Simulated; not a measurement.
## Sn, first-principles data

Sn:
```xyz
2
Lattice="0.0000 3.2867 3.2867 3.2867 0.0000 3.2867 3.2867 3.2867 0.0000" Properties=species:S:1:pos:R:3 pbc="T T T"
Sn     3.2867     3.2867     3.2867
Sn     4.9301     4.9301     4.9301
```

Space group Fd-3m (No. 227), diamond; conventional cell a = b = c = 6.573 Å, α = β = γ = 90.00°.

Method: plane-wave PAW PBE+D3(BJ). Structure relaxed to zero pressure with the same functional. Other levels are named where they apply.

**Cell and energy**

```yaml
volume_per_atom: 35.51 Å³
density: 5.55 g/cm³
```

**Electronic structure**

```yaml
electronic_character: metallic (no gap)
Density of states at the Fermi level: 0.03 states/eV per atom (mean over ±0.08 eV)
```

**Mechanics**

```yaml
Bulk modulus (Birch–Murnaghan fit): 38.5 GPa
Pressure derivative B′: 5.4
Elastic constants (relaxed ions, GPa): C11 = 59.1, C12 = 30.1, C44 = 26.0
mechanical_stability: stable (all eigenvalues of C positive)
hill_bulk_and_shear_moduli: 39.8 and 20.6 GPa
Young's modulus: 52.6 GPa
Poisson's ratio: 0.28
debye_temperature_from_the_elastic_constants: 194 K
```

Measured values beside these (the calculation is for a static lattice, so differences also hold thermal and zero-point effects unless the basis says static lattice):

| quantity | measured | PBE+D3(BJ) | basis and source |
|---|---|---|---|
| gap (eV) | 0.00 | 0.00 (no spin–orbit coupling) | temperature not stated; as given in arXiv:1807.05623 |
| a (Å) | 6.477 | 6.573 | static lattice; 0 K; static lattice: zero-point anharmonic expansion removed; as given in Daniel Mejia-Rodriguez, S. B. Trickey, Physical review. B. (2018), arXiv:1807.09216 |
| B₀ (GPa) | 42.8 | 38.5 | static lattice; 0 K; 0 K value with the zero-point phonon effect removed; as given in Daniel Mejia-Rodriguez, S. B. Trickey, Physical review. B. (2018), arXiv:1807.09216 |
| C11 (GPa) | 69.0 | 59.1 | 0 K or low temperature; as given in arXiv:2110.11888 |
| C12 (GPa) | 29.3 | 30.1 | 0 K or low temperature; as given in arXiv:2110.11888 |
| C44 (GPa) | 36.2 | 26.0 | 0 K or low temperature; as given in arXiv:2110.11888 |

This is a known low-temperature phase of the composition, computed here at zero pressure and temperature. Symmetry was held in the PBE+D3(BJ) relaxation; whether a distortion lowers the energy is not shown. The pairwise dispersion correction was not fitted to metals. As this level gives no gap, shear constants depend on the k-mesh and smearing (Fermi–Dirac, 0.1 eV here). Spin–orbit coupling is left out wherever it is not named.

Potentials: the later of the program's two PAW sets.
